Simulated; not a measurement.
# BSiHF (quartet): PBE, BLYP, r2SCAN, B97M-V, PBE0, B3LYP over vertical spin and charge gaps, def2-QZVPP

Aim: run BSiHF (quartet) with these functionals over vertical spin and charge gaps, and hold them against the top wave-function level at the same points.

Computed with an electronic-structure code, Gaussian basis. Level: def2-QZVPP, all electrons in the functionals.

The runs, in order: PBE, BLYP, r2SCAN, B97M-V, PBE0, B3LYP, at charge 0, quartet; charge 0, doublet; charge 0, sextet; charge 1, triplet; charge 1, quintet.

### Step 1. What is computed

The geometry is a PBE0/def2-TZVP stationary point (not a proven minimum).

4 atoms, charge 0, spin multiplicity 4.

Atoms are counted from 1 here; the program's logs count them from 0.

Bond lengths: B1–Si2 1.844 Å, Si2–F3 1.594 Å, Si2–H4 1.480 Å. Angles: B1–Si2–F3 125.8°, B1–Si2–H4 130.2°, F3–Si2–H4 104.0°.

No dispersion term is added; B97M-V holds VV10 nonlocal correlation. B3LYP takes the VWN-RPA correlation.

The geometry shown and the zero of energy belong to the point charge 0, quartet. The yardstick, UCCSD(T), and other wave-function levels (R restricted, U unrestricted, valence and pair active spaces) come from earlier runs.

### Step 2. PBE, charge 0, quartet

in.yaml

```yaml
crystal:
  periodic: [false, false, false]
  atoms:
    - {symbol: B, position_ang: [0.000000, -0.501036, 1.797314]}
    - {symbol: Si, position_ang: [0.000000, 0.361580, 0.166961]}
    - {symbol: F, position_ang: [0.000000, -0.345292, -1.261620]}
    - {symbol: H, position_ang: [0.000000, 1.807190, -0.149981]}
basis:
  gaussian: {orbitals: "def2-QZVPP.json"}
magnetization: {spin_polarized: true, initial_magnetization: 3}
hamiltonian: {xc: {name: PBE}}
output: {orbitals: {seedname: orbitals}}
```

Command:

```
$ dft run in.yaml --threads 1 --pin off --events-out ev --progress --plain --max-ram 2393MiB
```

The program printed, cut to the lines that bear on the results:

```text
Functional definition: PBE
  name "PBE"
  cite "Perdew, Burke & Ernzerhof, Phys. Rev. Lett. 77, 3865 (1996) doi:10.1103/PhysRevLett.77.3865"
  parent pbe
[...]
799 factors; their error is unknown
[...]
mean field -11277.60552855 eV, -414.4443589386 hartree, gradient 5.8e-5 eV, S^2 3.751948; 0 other end points of the search recorded, 0 dependent functions left out
reference -11277.60557723 eV, -414.4443607276 hartree; 16, 13 occupied and 198, 201 virtual orbitals, 799 factors
Total energy: -11277.60557723 eV, -414.4443607276 hartree
```

It took 4.3 s on 1 thread of Arm Neoverse V2, shared host.

From the report: ⟨S²⟩ of the determinant 3.752 (pure quartet: 3.75).

### Step 3. PBE, charge 0, doublet

Edit in.yaml of step 2 so:

```diff
@@ -9,3 +9,3 @@
   gaussian: {orbitals: "def2-QZVPP.json"}
-magnetization: {spin_polarized: true, initial_magnetization: 3}
+magnetization: {spin_polarized: true, initial_magnetization: 1}
 hamiltonian: {xc: {name: PBE}}
```

The command is unchanged.

The program printed, cut to the lines that bear on the results:

```text
Functional definition: PBE
  name "PBE"
  cite "Perdew, Burke & Ernzerhof, Phys. Rev. Lett. 77, 3865 (1996) doi:10.1103/PhysRevLett.77.3865"
  parent pbe
[...]
799 factors; their error is unknown
[...]
mean field -11277.36842297 eV, -414.4356454692 hartree, gradient 2.1e-6 eV, S^2 1.487138; 19 other end points of the search recorded, 0 dependent functions left out
reference -11277.36846747 eV, -414.4356471045 hartree; 15, 14 occupied and 199, 200 virtual orbitals, 799 factors
Total energy: -11277.36846747 eV, -414.4356471045 hartree
```

It took 56 s on 1 thread of Arm Neoverse V2, shared host; peak memory 0.53 GiB.

From the report: ⟨S²⟩ of the determinant 1.487 (pure doublet: 0.75). The determinant is far from a pure spin state, so its energy mixes those of several spin states (harmless only where they are near-degenerate, as at dissociation).

From charge 0, quartet: +5.5 kcal/mol.

### Step 4. PBE, charge 0, sextet

Edit in.yaml of step 3 so:

```diff
@@ -9,3 +9,3 @@
   gaussian: {orbitals: "def2-QZVPP.json"}
-magnetization: {spin_polarized: true, initial_magnetization: 1}
+magnetization: {spin_polarized: true, initial_magnetization: 5}
 hamiltonian: {xc: {name: PBE}}
```

Same command.

The program printed, cut to the lines that bear on the results:

```text
Functional definition: PBE
  name "PBE"
  cite "Perdew, Burke & Ernzerhof, Phys. Rev. Lett. 77, 3865 (1996) doi:10.1103/PhysRevLett.77.3865"
  parent pbe
[...]
799 factors; their error is unknown
[...]
mean field -11270.94078764 eV, -414.1994342279 hartree, gradient 1.5e-5 eV, S^2 8.752541; 5 other end points of the search recorded, 0 dependent functions left out
reference -11270.94083712 eV, -414.1994360460 hartree; 17, 12 occupied and 197, 202 virtual orbitals, 799 factors
Total energy: -11270.94083712 eV, -414.1994360460 hartree
```

It took 11 s on 1 thread of Arm Neoverse V2, shared host; peak memory 0.41 GiB.

From the report: ⟨S²⟩ of the determinant 8.753 (pure sextet: 8.75).

From charge 0, quartet: +153.7 kcal/mol.

### Step 5. PBE, charge 1, triplet

Edit in.yaml of step 4 so:

```diff
@@ -9,3 +9,4 @@
   gaussian: {orbitals: "def2-QZVPP.json"}
-magnetization: {spin_polarized: true, initial_magnetization: 5}
+total_charge: 1
+magnetization: {spin_polarized: true, initial_magnetization: 2}
 hamiltonian: {xc: {name: PBE}}
```

Launched as before.

The program printed, cut to the lines that bear on the results:

```text
Functional definition: PBE
  name "PBE"
  cite "Perdew, Burke & Ernzerhof, Phys. Rev. Lett. 77, 3865 (1996) doi:10.1103/PhysRevLett.77.3865"
  parent pbe
[...]
799 factors; their error is unknown
[...]
mean field -11269.11031966 eV, -414.1321657701 hartree, gradient 4.1e-5 eV, S^2 2.002476; 4 other end points of the search recorded, 0 dependent functions left out
reference -11269.11036417 eV, -414.1321674058 hartree; 15, 13 occupied and 199, 201 virtual orbitals, 799 factors
Total energy: -11269.11036417 eV, -414.1321674058 hartree
```

Run time: 11 s. Hardware: 1 thread of Arm Neoverse V2, shared host; peak memory 0.42 GiB.

From the report: ⟨S²⟩ of the determinant 2.002 (pure triplet: 2.00).

From charge 0, quartet: +195.9 kcal/mol.

### Step 6. PBE, charge 1, quintet

Edit in.yaml of step 5 so:

```diff
@@ -10,3 +10,3 @@
 total_charge: 1
-magnetization: {spin_polarized: true, initial_magnetization: 2}
+magnetization: {spin_polarized: true, initial_magnetization: 4}
 hamiltonian: {xc: {name: PBE}}
```

Same command.

The program printed, cut to the lines that bear on the results:

```text
Functional definition: PBE
  name "PBE"
  cite "Perdew, Burke & Ernzerhof, Phys. Rev. Lett. 77, 3865 (1996) doi:10.1103/PhysRevLett.77.3865"
  parent pbe
[...]
799 factors; their error is unknown
[...]
mean field -11265.02097470 eV, -413.9818851147 hartree, gradient 3.6e-5 eV, S^2 6.002718; 0 other end points of the search recorded, 0 dependent functions left out
reference -11265.02102370 eV, -413.9818869154 hartree; 16, 12 occupied and 198, 202 virtual orbitals, 799 factors
Total energy: -11265.02102370 eV, -413.9818869154 hartree
```

Run time: 4.5 s. Hardware: 1 thread of Arm Neoverse V2, shared host; peak memory 0.25 GiB.

From the report: ⟨S²⟩ of the determinant 6.003 (pure quintet: 6.00).

From charge 0, quartet: +290.2 kcal/mol.

### Step 7. BLYP, charge 0, quartet

Edit in.yaml of step 6 so:

```diff
@@ -9,5 +9,3 @@
   gaussian: {orbitals: "def2-QZVPP.json"}
-total_charge: 1
-magnetization: {spin_polarized: true, initial_magnetization: 4}
-hamiltonian: {xc: {name: PBE}}
-output: {orbitals: {seedname: orbitals}}
+magnetization: {spin_polarized: true, initial_magnetization: 3}
+hamiltonian: {xc: {name: BLYP}}
```

Launched as before.

The program printed, cut to the lines that bear on the results:

```text
Functional definition: BLYP
  name "BLYP"
  cite "Becke, Phys. Rev. A 38, 3098 (1988) doi:10.1103/PhysRevA.38.3098"
  cite "Lee, Yang & Parr, Phys. Rev. B 37, 785 (1988) doi:10.1103/PhysRevB.37.785"
[...]
799 factors; their error is unknown
[...]
mean field -11284.80622937 eV, -414.7089798130 hartree, gradient 1.7e-5 eV, S^2 3.751489; 0 other end points of the search recorded, 0 dependent functions left out
reference -11284.80653386 eV, -414.7089910028 hartree; 16, 13 occupied and 198, 201 virtual orbitals, 799 factors
Total energy: -11284.80653386 eV, -414.7089910028 hartree
```

It took 5 s on 1 thread of Arm Neoverse V2, shared host.

From the report: ⟨S²⟩ of the determinant 3.751 (pure quartet: 3.75).

### Step 8. BLYP, charge 0, doublet

Edit in.yaml of step 7 so:

```diff
@@ -9,3 +9,3 @@
   gaussian: {orbitals: "def2-QZVPP.json"}
-magnetization: {spin_polarized: true, initial_magnetization: 3}
+magnetization: {spin_polarized: true, initial_magnetization: 1}
 hamiltonian: {xc: {name: BLYP}}
```

Launched as before.

The program printed, cut to the lines that bear on the results:

```text
Functional definition: BLYP
  name "BLYP"
  cite "Becke, Phys. Rev. A 38, 3098 (1988) doi:10.1103/PhysRevA.38.3098"
  cite "Lee, Yang & Parr, Phys. Rev. B 37, 785 (1988) doi:10.1103/PhysRevB.37.785"
[...]
799 factors; their error is unknown
[...]
mean field -11284.77810064 eV, -414.7079461011 hartree, gradient 5.4e-6 eV, S^2 1.409956; 14 other end points of the search recorded, 0 dependent functions left out
reference -11284.77839895 eV, -414.7079570640 hartree; 15, 14 occupied and 199, 200 virtual orbitals, 799 factors
Total energy: -11284.77839895 eV, -414.7079570640 hartree
```

Run time: 52 s. Hardware: 1 thread of Arm Neoverse V2, shared host; peak memory 0.54 GiB.

From the report: ⟨S²⟩ of the determinant 1.410 (pure doublet: 0.75). The determinant is far from a pure spin state, so its energy mixes those of several spin states (harmless only where they are near-degenerate, as at dissociation).

From charge 0, quartet: +0.6 kcal/mol.

### Step 9. BLYP, charge 0, sextet

Edit in.yaml of step 8 so:

```diff
@@ -9,3 +9,3 @@
   gaussian: {orbitals: "def2-QZVPP.json"}
-magnetization: {spin_polarized: true, initial_magnetization: 1}
+magnetization: {spin_polarized: true, initial_magnetization: 5}
 hamiltonian: {xc: {name: BLYP}}
```

Launched as before.

The program printed, cut to the lines that bear on the results:

```text
Functional definition: BLYP
  name "BLYP"
  cite "Becke, Phys. Rev. A 38, 3098 (1988) doi:10.1103/PhysRevA.38.3098"
  cite "Lee, Yang & Parr, Phys. Rev. B 37, 785 (1988) doi:10.1103/PhysRevB.37.785"
[...]
799 factors; their error is unknown
[...]
mean field -11277.86699549 eV, -414.4539676715 hartree, gradient 3.9e-5 eV, S^2 8.752801; 7 other end points of the search recorded, 0 dependent functions left out
reference -11277.86729730 eV, -414.4539787628 hartree; 17, 12 occupied and 197, 202 virtual orbitals, 799 factors
Total energy: -11277.86729730 eV, -414.4539787628 hartree
```

It took 18 s on 1 thread of Arm Neoverse V2, shared host; peak memory 0.41 GiB.

From the report: ⟨S²⟩ of the determinant 8.753 (pure sextet: 8.75).

From charge 0, quartet: +160.0 kcal/mol.

### Step 10. BLYP, charge 1, triplet

Edit in.yaml of step 9 so:

```diff
@@ -9,3 +9,4 @@
   gaussian: {orbitals: "def2-QZVPP.json"}
-magnetization: {spin_polarized: true, initial_magnetization: 5}
+total_charge: 1
+magnetization: {spin_polarized: true, initial_magnetization: 2}
 hamiltonian: {xc: {name: BLYP}}
```

The command is unchanged.

The program printed, cut to the lines that bear on the results:

```text
Functional definition: BLYP
  name "BLYP"
  cite "Becke, Phys. Rev. A 38, 3098 (1988) doi:10.1103/PhysRevA.38.3098"
  cite "Lee, Yang & Parr, Phys. Rev. B 37, 785 (1988) doi:10.1103/PhysRevB.37.785"
[...]
799 factors; their error is unknown
[...]
mean field -11276.62622894 eV, -414.4083703419 hartree, gradient 2.2e-5 eV, S^2 2.001794; 4 other end points of the search recorded, 0 dependent functions left out
reference -11276.62652653 eV, -414.4083812781 hartree; 15, 13 occupied and 199, 201 virtual orbitals, 799 factors
Total energy: -11276.62652653 eV, -414.4083812781 hartree
```

Wall time 12 s (1 thread of Arm Neoverse V2, shared host); peak memory 0.41 GiB.

From the report: ⟨S²⟩ of the determinant 2.002 (pure triplet: 2.00).

From charge 0, quartet: +188.6 kcal/mol.

### Step 11. BLYP, charge 1, quintet

Edit in.yaml of step 10 so:

```diff
@@ -10,3 +10,3 @@
 total_charge: 1
-magnetization: {spin_polarized: true, initial_magnetization: 2}
+magnetization: {spin_polarized: true, initial_magnetization: 4}
 hamiltonian: {xc: {name: BLYP}}
```

The command is unchanged.

The program printed, cut to the lines that bear on the results:

```text
Functional definition: BLYP
  name "BLYP"
  cite "Becke, Phys. Rev. A 38, 3098 (1988) doi:10.1103/PhysRevA.38.3098"
  cite "Lee, Yang & Parr, Phys. Rev. B 37, 785 (1988) doi:10.1103/PhysRevB.37.785"
[...]
799 factors; their error is unknown
[...]
mean field -11272.25582948 eV, -414.2477611239 hartree, gradient 2.3e-5 eV, S^2 6.003092; 3 other end points of the search recorded, 0 dependent functions left out
reference -11272.25612886 eV, -414.2477721260 hartree; 16, 12 occupied and 198, 202 virtual orbitals, 799 factors
Total energy: -11272.25612886 eV, -414.2477721260 hartree
```

It took 13 s on 1 thread of Arm Neoverse V2, shared host; peak memory 0.4 GiB.

From the report: ⟨S²⟩ of the determinant 6.003 (pure quintet: 6.00).

From charge 0, quartet: +289.4 kcal/mol.

### Step 12. r2SCAN, charge 0, quartet

Edit in.yaml of step 11 so:

```diff
@@ -9,4 +9,3 @@
   gaussian: {orbitals: "def2-QZVPP.json"}
-total_charge: 1
-magnetization: {spin_polarized: true, initial_magnetization: 4}
-hamiltonian: {xc: {name: BLYP}}
+magnetization: {spin_polarized: true, initial_magnetization: 3}
+hamiltonian: {xc: {name: r2SCAN}}
```

Same command.

The program printed, cut to the lines that bear on the results:

```text
Functional definition: r2SCAN
  name "r2SCAN"
  cite "Furness, Kaplan, Ning, Perdew & Sun, J. Phys. Chem. Lett. 11, 8208 (2020) doi:10.1021/acs.jpclett.0c02405"
  cite "Furness, Kaplan, Ning, Perdew & Sun, J. Phys. Chem. Lett. 11, 9248 (2020) doi:10.1021/acs.jpclett.0c03077"
  parent r2scan
[...]
799 factors; their error is unknown
[...]
mean field -11283.25746666 eV, -414.6520638333 hartree, gradient 4.2e-5 eV, S^2 3.753667; 0 other end points of the search recorded, 0 dependent functions left out
reference -11283.25748631 eV, -414.6520645552 hartree; 16, 13 occupied and 198, 201 virtual orbitals, 799 factors
Total energy: -11283.25748631 eV, -414.6520645552 hartree
```

Wall time 9 s (1 thread of Arm Neoverse V2, shared host); peak memory 0.28 GiB.

From the report: ⟨S²⟩ of the determinant 3.754 (pure quartet: 3.75).

### Step 13. r2SCAN, charge 0, doublet

Edit in.yaml of step 12 so:

```diff
@@ -9,3 +9,3 @@
   gaussian: {orbitals: "def2-QZVPP.json"}
-magnetization: {spin_polarized: true, initial_magnetization: 3}
+magnetization: {spin_polarized: true, initial_magnetization: 1}
 hamiltonian: {xc: {name: r2SCAN}}
```

Same command.

The program printed, cut to the lines that bear on the results:

```text
Functional definition: r2SCAN
  name "r2SCAN"
  cite "Furness, Kaplan, Ning, Perdew & Sun, J. Phys. Chem. Lett. 11, 8208 (2020) doi:10.1021/acs.jpclett.0c02405"
  cite "Furness, Kaplan, Ning, Perdew & Sun, J. Phys. Chem. Lett. 11, 9248 (2020) doi:10.1021/acs.jpclett.0c03077"
  parent r2scan
[...]
799 factors; their error is unknown
[...]
mean field -11282.95391311 eV, -414.6409084458 hartree, gradient 7.2e-6 eV, S^2 1.580552; 13 other end points of the search recorded, 0 dependent functions left out
reference -11282.95393176 eV, -414.6409091314 hartree; 15, 14 occupied and 199, 200 virtual orbitals, 799 factors
Total energy: -11282.95393176 eV, -414.6409091314 hartree
```

It took 1.7 min on 1 thread of Arm Neoverse V2, shared host; peak memory 0.55 GiB.

From the report: ⟨S²⟩ of the determinant 1.581 (pure doublet: 0.75). The determinant is far from a pure spin state, so its energy mixes those of several spin states (harmless only where they are near-degenerate, as at dissociation).

From charge 0, quartet: +7.0 kcal/mol.

### Step 14. r2SCAN, charge 0, sextet

Edit in.yaml of step 13 so:

```diff
@@ -9,3 +9,3 @@
   gaussian: {orbitals: "def2-QZVPP.json"}
-magnetization: {spin_polarized: true, initial_magnetization: 1}
+magnetization: {spin_polarized: true, initial_magnetization: 5}
 hamiltonian: {xc: {name: r2SCAN}}
```

Same command.

The program printed, cut to the lines that bear on the results:

```text
Functional definition: r2SCAN
  name "r2SCAN"
  cite "Furness, Kaplan, Ning, Perdew & Sun, J. Phys. Chem. Lett. 11, 8208 (2020) doi:10.1021/acs.jpclett.0c02405"
  cite "Furness, Kaplan, Ning, Perdew & Sun, J. Phys. Chem. Lett. 11, 9248 (2020) doi:10.1021/acs.jpclett.0c03077"
  parent r2scan
[...]
799 factors; their error is unknown
[...]
mean field -11276.60658071 eV, -414.4076482827 hartree, gradient 5.2e-5 eV, S^2 8.755999; 3 other end points of the search recorded, 0 dependent functions left out
reference -11276.60660084 eV, -414.4076490226 hartree; 17, 12 occupied and 197, 202 virtual orbitals, 799 factors
Total energy: -11276.60660084 eV, -414.4076490226 hartree
```

Run time: 21 s. Hardware: 1 thread of Arm Neoverse V2, shared host; peak memory 0.45 GiB.

From the report: ⟨S²⟩ of the determinant 8.756 (pure sextet: 8.75).

From charge 0, quartet: +153.4 kcal/mol.

### Step 15. r2SCAN, charge 1, triplet

Edit in.yaml of step 14 so:

```diff
@@ -9,3 +9,4 @@
   gaussian: {orbitals: "def2-QZVPP.json"}
-magnetization: {spin_polarized: true, initial_magnetization: 5}
+total_charge: 1
+magnetization: {spin_polarized: true, initial_magnetization: 2}
 hamiltonian: {xc: {name: r2SCAN}}
```

Launched as before.

The program printed, cut to the lines that bear on the results:

```text
Functional definition: r2SCAN
  name "r2SCAN"
  cite "Furness, Kaplan, Ning, Perdew & Sun, J. Phys. Chem. Lett. 11, 8208 (2020) doi:10.1021/acs.jpclett.0c02405"
  cite "Furness, Kaplan, Ning, Perdew & Sun, J. Phys. Chem. Lett. 11, 9248 (2020) doi:10.1021/acs.jpclett.0c03077"
  parent r2scan
[...]
799 factors; their error is unknown
[...]
mean field -11274.69784544 eV, -414.3375035551 hartree, gradient 2.9e-5 eV, S^2 2.004840; 4 other end points of the search recorded, 0 dependent functions left out
reference -11274.69786037 eV, -414.3375041039 hartree; 15, 13 occupied and 199, 201 virtual orbitals, 799 factors
Total energy: -11274.69786037 eV, -414.3375041039 hartree
```

Wall time 22 s (1 thread of Arm Neoverse V2, shared host); peak memory 0.46 GiB.

From the report: ⟨S²⟩ of the determinant 2.005 (pure triplet: 2.00).

From charge 0, quartet: +197.4 kcal/mol.

### Step 16. r2SCAN, charge 1, quintet

Edit in.yaml of step 15 so:

```diff
@@ -10,3 +10,3 @@
 total_charge: 1
-magnetization: {spin_polarized: true, initial_magnetization: 2}
+magnetization: {spin_polarized: true, initial_magnetization: 4}
 hamiltonian: {xc: {name: r2SCAN}}
```

Same command.

The program printed, cut to the lines that bear on the results:

```text
Functional definition: r2SCAN
  name "r2SCAN"
  cite "Furness, Kaplan, Ning, Perdew & Sun, J. Phys. Chem. Lett. 11, 8208 (2020) doi:10.1021/acs.jpclett.0c02405"
  cite "Furness, Kaplan, Ning, Perdew & Sun, J. Phys. Chem. Lett. 11, 9248 (2020) doi:10.1021/acs.jpclett.0c03077"
  parent r2scan
[...]
799 factors; their error is unknown
[...]
mean field -11270.59438783 eV, -414.1867042695 hartree, gradient 5.4e-5 eV, S^2 6.006518; 0 other end points of the search recorded, 0 dependent functions left out
reference -11270.59440425 eV, -414.1867048730 hartree; 16, 12 occupied and 198, 202 virtual orbitals, 799 factors
Total energy: -11270.59440425 eV, -414.1867048730 hartree
```

Run time: 9.5 s. Hardware: 1 thread of Arm Neoverse V2, shared host; peak memory 0.28 GiB.

From the report: ⟨S²⟩ of the determinant 6.007 (pure quintet: 6.00).

From charge 0, quartet: +292.0 kcal/mol.

### Step 17. B97M-V, charge 0, quartet

Edit in.yaml of step 16 so:

```diff
@@ -9,4 +9,3 @@
   gaussian: {orbitals: "def2-QZVPP.json"}
-total_charge: 1
-magnetization: {spin_polarized: true, initial_magnetization: 4}
-hamiltonian: {xc: {name: r2SCAN}}
+magnetization: {spin_polarized: true, initial_magnetization: 3}
+hamiltonian: {xc: {name: B97M-V}}
```

Launched as before.

The program printed, cut to the lines that bear on the results:

```text
Functional definition: B97M-V
  name "B97M-V"
  cite "Mardirossian & Head-Gordon, J. Chem. Phys. 142, 074111 (2015) doi:10.1063/1.4907719"
  cite "Becke, J. Chem. Phys. 107, 8554 (1997) doi:10.1063/1.475007"
  cite "Vydrov & Van Voorhis, J. Chem. Phys. 133, 244103 (2010) doi:10.1063/1.3521275"
  # Of w^i u^j: cxij and so on, Table III.
[...]
  gx(w, u) = cx00 + cx01*u + cx02*u^2 + (cx10 + cx11*u)*w
[...]
  gos(w, u) = cos00 + cos01*u + cos03*u^3 + cos10*w + cos32*w^3*u^2
[...]
      + integral(e_c_pw_mod_opposite_spin*gos(b97_w_opposite, b97_u_opposite)) + vv10(b, c)
799 factors; their error is unknown
[...]
mean field -11282.65689877 eV, -414.6299933702 hartree, gradient 7.1e-5 eV, S^2 3.753779; 0 other end points of the search recorded, 0 dependent functions left out
reference -11282.65696788 eV, -414.6299959101 hartree; 16, 13 occupied and 198, 201 virtual orbitals, 799 factors
Total energy: -11282.65696788 eV, -414.6299959101 hartree
```

Wall time 16 s (1 thread of Arm Neoverse V2, shared host); peak memory 0.34 GiB.

From the report: ⟨S²⟩ of the determinant 3.754 (pure quartet: 3.75).

### Step 18. B97M-V, charge 0, doublet

Edit in.yaml of step 17 so:

```diff
@@ -9,3 +9,3 @@
   gaussian: {orbitals: "def2-QZVPP.json"}
-magnetization: {spin_polarized: true, initial_magnetization: 3}
+magnetization: {spin_polarized: true, initial_magnetization: 1}
 hamiltonian: {xc: {name: B97M-V}}
```

Same command.

The program printed, cut to the lines that bear on the results:

```text
Functional definition: B97M-V
  name "B97M-V"
  cite "Mardirossian & Head-Gordon, J. Chem. Phys. 142, 074111 (2015) doi:10.1063/1.4907719"
  cite "Becke, J. Chem. Phys. 107, 8554 (1997) doi:10.1063/1.475007"
  cite "Vydrov & Van Voorhis, J. Chem. Phys. 133, 244103 (2010) doi:10.1063/1.3521275"
  # Of w^i u^j: cxij and so on, Table III.
[...]
  gx(w, u) = cx00 + cx01*u + cx02*u^2 + (cx10 + cx11*u)*w
[...]
  gos(w, u) = cos00 + cos01*u + cos03*u^3 + cos10*w + cos32*w^3*u^2
[...]
      + integral(e_c_pw_mod_opposite_spin*gos(b97_w_opposite, b97_u_opposite)) + vv10(b, c)
799 factors; their error is unknown
[...]
mean field -11282.34128019 eV, -414.6183946014 hartree, gradient 1.8e-6 eV, S^2 1.320687; 14 other end points of the search recorded, 0 dependent functions left out
reference -11282.34134392 eV, -414.6183969433 hartree; 15, 14 occupied and 199, 200 virtual orbitals, 799 factors
Total energy: -11282.34134392 eV, -414.6183969433 hartree
```

Wall time 4.8 min (1 thread of Arm Neoverse V2, shared host); peak memory 0.67 GiB.

From the report: ⟨S²⟩ of the determinant 1.321 (pure doublet: 0.75). The determinant is far from a pure spin state, so its energy mixes those of several spin states (harmless only where they are near-degenerate, as at dissociation).

From charge 0, quartet: +7.3 kcal/mol.

[end of part 1 of 2]
